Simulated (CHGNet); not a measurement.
**Rock-salt BaO**

Calculation: the machine-learned potential CHGNet-r²SCAN (trained on r²SCAN data).

Cell (relaxed at this level):

```
BaO
1.0
    0.00000     2.78204     2.78204
    2.78204     0.00000     2.78204
    2.78204     2.78204     0.00000
Ba O
1 1
Direct
  0.00000   0.00000   0.00000
  0.50000   0.50000   0.50000
```

| Property | Value |
|---|---|
| equilibrium lattice constant a | 5.564 Å |
| equilibrium volume per atom | 21.53 Å³/atom |

Measured, for comparison: lattice constant a 5.54 Å, equilibrium volume per atom 21.25 Å³/atom (300 K, no zero-point or thermal correction; as tabulated in Santana et al. (2016), arXiv:1608.06321). Computed (rounded) less measured: lattice constant a +0.4 %, equilibrium volume per atom +1.3 %.

A machine-learned potential is trained on density-functional data: it inherits that level's misses and adds fitting errors of its own.
